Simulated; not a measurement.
# SeH2 (H2Se): single points with varied inputs

How do the results and run time of SeH2 (H2Se) respond when the settings are drawn wide?

Method: the settings change from run to run; program: unnamed code, Gaussian basis.

### Step 1. The geometry

An earlier PBE-D4 in a triple-zeta def2 set relaxation fixed the geometry.

3 atoms, charge 0, spin multiplicity 1.

Atoms are counted from 1 here; the program's logs count them from 0.

Bond lengths: Se1–H2 1.479 Å, Se1–H3 1.480 Å. Angles: H2–Se1–H3 90.4°.

### Step 2. B3LYP/def2-SVP

This run has multiplicity 3, coordinates scaled by 1.12, a grid of angular degree 23, D4 dispersion.

Contents of in.yaml:

```yaml
crystal:
  periodic: [false, false, false]
  atoms:
    - {symbol: Se, position_ang: [0.005665, -0.009045, -0.778070]}
    - {symbol: H, position_ang: [1.173054, -0.019334, 0.397842]}
    - {symbol: H, position_ang: [-1.178719, 0.028379, 0.380228]}
basis:
  gaussian: {orbitals: def2-SVP, final_grid: {core_spheres: 8, valence_spheres: 7, degree: 23}}
magnetization: {spin_polarized: true, initial_magnetization: 2}
hamiltonian: {xc: {name: B3LYP}, dispersion: d4}
scf: {omitted_lower_state_checks: [starts]}
output: {forces: true}
```

The run is started by

```console
$ dft run in.yaml --threads 2 --pin off --events-out ev --progress --plain --max-ram 4352MiB
```

The log of the run:

```text
Functional definition: B3LYP
  name "B3LYP"
  cite "Stephens, Devlin, Chabalowski & Frisch, J. Phys. Chem. 98, 11623 (1994) doi:10.1021/j100096a001"
  cite "Becke, Phys. Rev. A 38, 3098 (1988) doi:10.1103/PhysRevA.38.3098"
  cite "Lee, Yang & Parr, Phys. Rev. B 37, 785 (1988) doi:10.1103/PhysRevB.37.785"
  cite "Vosko, Wilk & Nusair, Can. J. Phys. 58, 1200 (1980) doi:10.1139/p80-159"
  parameter a0 = 0.2
  parameter ax = 0.72
  parameter ac = 0.81
  exchange = (1 - a0 - ax)*slater_x + ax*b88_x + a0*exact_x
  correlation = (1 - ac)*vwn_rpa_c + ac*lyp_c
these checks for a lower state are left out or cut short: starts
413 factors; integrals over basis functions are off by at most 6.5e-4 eV
mean field evaluation 1: about -65370.4164 eV, gradient 6.9e0 eV
mean field evaluation 2: about -65370.5382 eV, gradient 5.5e0 eV
mean field evaluation 4: about -65370.6289 eV, gradient 1.3e-1 eV
mean field evaluation 8: about -65370.6420 eV, gradient 2.1e-2 eV
mean field evaluation 16: about -65370.6420 eV, gradient 1.0e-5 eV
mean field -65370.64199914 eV, -2402.3267836559 hartree, gradient 1.0e-5 eV, S^2 2.006033; 0 other end points of the search recorded, 0 dependent functions left out
the calculation of the forces begins
reference -65370.64214712 eV, -2402.3267890940 hartree; 19, 17 occupied and 23, 25 virtual orbitals, 413 factors
Total energy: -65370.67202753 eV, -2402.3278871787 hartree
Atom 0 at     0.005665    -0.009045    -0.778070 Å, force     0.012794    -0.018584    -1.596574 eV/Å
Atom 1 at     1.173054    -0.019334     0.397842 Å, force    -0.497080     0.019240     0.794031 eV/Å
Atom 2 at    -1.178719     0.028379     0.380228 Å, force     0.484286    -0.000656     0.802542 eV/Å
Dipole moment:     0.000905    -0.001253    -0.107586 e Å
Checks for a lower state left out: starts
```

Wall time 0.75 s (2 threads of Arm Neoverse N1, shared host).

Largest force 1.597 eV/Å, dipole 0.52 D, ⟨S²⟩ 2.006.

### Step 3. BLYP/def2-mTZVPP

This run has coordinates scaled by 0.92, D3(BJ) dispersion.

Contents of in.yaml:

```yaml
crystal:
  periodic: [false, false, false]
  atoms:
    - {symbol: Se, position_ang: [0.004653, -0.007430, -0.639129]}
    - {symbol: H, position_ang: [0.963580, -0.015882, 0.326799]}
    - {symbol: H, position_ang: [-0.968233, 0.023312, 0.312330]}
basis:
  gaussian: {orbitals: def2-mTZVPP}
hamiltonian: {xc: {name: BLYP}, dispersion: d3bj}
scf: {omitted_lower_state_checks: [starts]}
```

Same command.

The log of the run:

```text
Functional definition: BLYP
  name "BLYP"
  cite "Becke, Phys. Rev. A 38, 3098 (1988) doi:10.1103/PhysRevA.38.3098"
  cite "Lee, Yang & Parr, Phys. Rev. B 37, 785 (1988) doi:10.1103/PhysRevB.37.785"
  parameter beta = 0.0042
  parameter a = 0.04918
  parameter b = 0.132
  parameter c = 0.2533
  parameter d = 0.349
  exchange = b88_x(beta = beta)
  correlation = lyp_c(a = a, b = b, c = c, d = d)
these checks for a lower state are left out or cut short: starts
486 factors; their error is unknown
mean field evaluation 1: about -65382.1675 eV, gradient 1.4e1 eV
mean field evaluation 2: about -65382.3812 eV, gradient 8.5e0 eV
mean field evaluation 4: about -65382.6124 eV, gradient 1.5e-1 eV
mean field evaluation 8: about -65382.5835 eV, gradient 9.0e-2 eV
mean field -65382.58347942 eV, -2402.7656249620 hartree, gradient 5.1e-6 eV, S^2 0.000000; 0 other end points of the search recorded, 0 dependent functions left out
reference -65382.58369919 eV, -2402.7656330382 hartree; 18, 18 occupied and 28, 28 virtual orbitals, 486 factors
Total energy: -65382.63722732 eV, -2402.7676001608 hartree
Checks for a lower state left out: starts
```

It took 0.45 s on 2 threads of Arm Neoverse N1, shared host.

### Step 4. wPBEh/cc-pVDZ

Options: multiplicity 3.

Contents of in.yaml:

```yaml
crystal:
  periodic: [false, false, false]
  atoms:
    - {symbol: Se, position_ang: [0.005058, -0.008076, -0.694705]}
    - {symbol: H, position_ang: [1.047370, -0.017263, 0.355216]}
    - {symbol: H, position_ang: [-1.052427, 0.025339, 0.339489]}
basis:
  gaussian: {orbitals: cc-pVDZ}
magnetization: {spin_polarized: true, initial_magnetization: 2}
hamiltonian: {xc: {name: wPBEh}}
scf: {omitted_lower_state_checks: [starts]}
```

The command is unchanged.

The log of the run (excerpt; [...] marks lines left out):

```text
Functional definition: wPBEh
  name "wPBEh"
  cite "Heyd, Scuseria & Ernzerhof, J. Chem. Phys. 118, 8207 (2003) doi:10.1063/1.1564060"
  cite "Krukau, Vydrov, Izmaylov & Scuseria, J. Chem. Phys. 125, 224106 (2006) doi:10.1063/1.2404663"
  cite "Heyd & Scuseria, J. Chem. Phys. 120, 7274 (2004) doi:10.1063/1.1668634"
  cite "Ernzerhof & Perdew, J. Chem. Phys. 109, 3313 (1998) doi:10.1063/1.476928"
  cite "Perdew, Burke & Ernzerhof, Phys. Rev. Lett. 77, 3865 (1996) doi:10.1103/PhysRevLett.77.3865"
  parent pbe
[...]
414 factors; integrals over basis functions are off by at most 1.0e-3 eV
36 factors; integrals over basis functions are off by at most 5.9e-7 eV
[...]
mean field -65368.17138725 eV, -2402.2359903435 hartree, gradient 1.6e-5 eV, S^2 2.004424; 0 other end points of the search recorded, 0 dependent functions left out
reference -65368.17141144 eV, -2402.2359912323 hartree; 19, 17 occupied and 18, 20 virtual orbitals, 414 factors
Total energy: -65368.17141144 eV, -2402.2359912323 hartree
Checks for a lower state left out: starts
```

Run time: 1.3 s. Hardware: 2 threads of Arm Neoverse N1, shared host.

⟨S²⟩ 2.004.

### Step 5. PBE0-DH/def2-mTZVP

Contents of in.yaml:

```yaml
crystal:
  periodic: [false, false, false]
  atoms:
    - {symbol: Se, position_ang: [0.005058, -0.008076, -0.694705]}
    - {symbol: H, position_ang: [1.047370, -0.017263, 0.355216]}
    - {symbol: H, position_ang: [-1.052427, 0.025339, 0.339489]}
basis:
  gaussian: {orbitals: def2-mTZVP}
hamiltonian: {xc: {name: PBE0-DH}}
```

The command is unchanged.

The log of the run (excerpt; [...] marks lines left out):

```text
Functional definition: PBE0-DH
  name "PBE0-DH"
  cite "Brémond & Adamo, J. Chem. Phys. 135, 024106 (2011) doi:10.1063/1.3604569"
  cite "Perdew, Burke & Ernzerhof, Phys. Rev. Lett. 77, 3865 (1996) doi:10.1103/PhysRevLett.77.3865"
[...]
400 factors; integrals over basis functions are off by at most 4.6e-4 eV
[...]
mean field -65370.44244110 eV, -2402.3194500332 hartree, gradient 3.9e-7 eV, S^2 0.000000; 0 other end points of the search recorded, 0 dependent functions left out
9 core orbitals not correlated: weight in the atoms' cores, before any rotation towards them, 1.000 or more for the frozen orbitals, at most 0.000 for the correlated occupied ones
reference -65370.44245337 eV, -2402.3194504841 hartree; 9, 9 occupied and 24, 24 virtual orbitals, 400 factors
second order -7.34222831 eV of doubles, -0.00000000 eV of singles
Total energy: -65371.36023191 eV, -2402.3531782233 hartree
```

Wall time 0.75 s (2 threads of Arm Neoverse N1, shared host).

### Step 6. wB97/6-31G*

Set apart from the defaults: multiplicity 3.

in.yaml, as its differences from that of step 5:

```diff
@@ -7,3 +7,6 @@
 basis:
-  gaussian: {orbitals: def2-mTZVP}
-hamiltonian: {xc: {name: PBE0-DH}}
+  gaussian: {orbitals: "6-31G*"}
+magnetization: {spin_polarized: true, initial_magnetization: 2}
+hamiltonian: {xc: {name: wB97}}
+scf: {omitted_lower_state_checks: [starts]}
+output: {forces: true}
```

Same command.

The log of the run (excerpt; [...] marks lines left out):

```text
Functional definition: wB97
  name "wB97"
  cite "Chai & Head-Gordon, J. Chem. Phys. 128, 084106 (2008) doi:10.1063/1.2834918"
  cite "Becke, J. Chem. Phys. 107, 8554 (1997) doi:10.1063/1.475007"
[...]
  # The coefficients of nought are those of the uniform gas.
[...]
      + integral(e_c_pw_opposite_spin*poly(b97_u_opposite, 1, cos1, cos2, cos3, cos4))
[...]
464 factors; their error is unknown
118 factors; integrals over basis functions are off by at most 1.1e-4 eV
[...]
mean field -65372.85091478 eV, -2402.4079598083 hartree, gradient 4.0e-5 eV, S^2 2.004931; 0 other end points of the search recorded, 0 dependent functions left out
[...]
reference -65372.85091250 eV, -2402.4079597243 hartree; 19, 17 occupied and 20, 22 virtual orbitals, 464 factors
Total energy: -65372.85091250 eV, -2402.4079597243 hartree
Atom 0 at     0.005058    -0.008076    -0.694705 Å, force     0.040794    -0.064458    -5.543945 eV/Å
Atom 1 at     1.047370    -0.017263     0.355216 Å, force     1.032482     0.010865     2.779643 eV/Å
Atom 2 at    -1.052427     0.025339     0.339489 Å, force    -1.073277     0.053593     2.764302 eV/Å
Dipole moment:    -0.000849     0.001433     0.123344 e Å
Checks for a lower state left out: starts
```

Run time: 2.5 s. Hardware: 2 threads of Arm Neoverse N1, shared host.

Largest force 5.544 eV/Å, dipole 0.59 D, ⟨S²⟩ 2.005.

### Step 7. wPBEh/STO-3G

Set apart from the defaults: atoms shaken by 0.03 Å, a point charge of 1.00 e beside it.

Contents of in.yaml:

```yaml
crystal:
  periodic: [false, false, false]
  atoms:
    - {symbol: Se, position_ang: [-0.002686, -0.008001, -0.762879]}
    - {symbol: H, position_ang: [1.081022, -0.021903, 0.300387]}
    - {symbol: H, position_ang: [-1.061719, -0.003564, 0.314909]}
basis:
  gaussian: {orbitals: STO-3G, point_charges: [{charge: 1.00, position_ang: [4.255, 0.903, -0.378]}]}
hamiltonian: {xc: {name: wPBEh}}
output: {forces: true}
```

Launched as before.

The log of the run (excerpt; [...] marks lines left out):

```text
Functional definition: wPBEh
  name "wPBEh"
  cite "Heyd, Scuseria & Ernzerhof, J. Chem. Phys. 118, 8207 (2003) doi:10.1063/1.1564060"
  cite "Krukau, Vydrov, Izmaylov & Scuseria, J. Chem. Phys. 125, 224106 (2006) doi:10.1063/1.2404663"
  cite "Heyd & Scuseria, J. Chem. Phys. 120, 7274 (2004) doi:10.1063/1.1668634"
  cite "Ernzerhof & Perdew, J. Chem. Phys. 109, 3313 (1998) doi:10.1063/1.476928"
  cite "Perdew, Burke & Ernzerhof, Phys. Rev. Lett. 77, 3865 (1996) doi:10.1103/PhysRevLett.77.3865"
  parent pbe
[...]
199 factors; integrals over basis functions are off by at most 1.7e-5 eV
32 factors; integrals over basis functions are off by at most 2.2e-7 eV
[...]
mean field -64649.42273943 eV, -2375.8224647213 hartree, gradient 1.7e-5 eV, S^2 0.000000; 0 other end points of the search recorded, 0 dependent functions left out
[...]
reference -64649.42275310 eV, -2375.8224652238 hartree; 18, 18 occupied and 2, 2 virtual orbitals, 199 factors
Total energy: -64649.42275310 eV, -2375.8224652238 hartree
Atom 0 at    -0.002686    -0.008001    -0.762879 Å, force     0.143842     0.021246     1.808319 eV/Å
Atom 1 at     1.081022    -0.021903     0.300387 Å, force    -0.958953    -0.033266    -0.853900 eV/Å
Atom 2 at    -1.061719    -0.003564     0.314909 Å, force     0.802791    -0.002444    -0.910216 eV/Å
Dipole moment:    -0.093991    -0.002474     0.292332 e Å
```

Wall time 0.5 s (2 threads of Arm Neoverse N1, shared host).

Largest force 1.814 eV/Å, dipole 1.47 D.

[end of part 1 of 2]
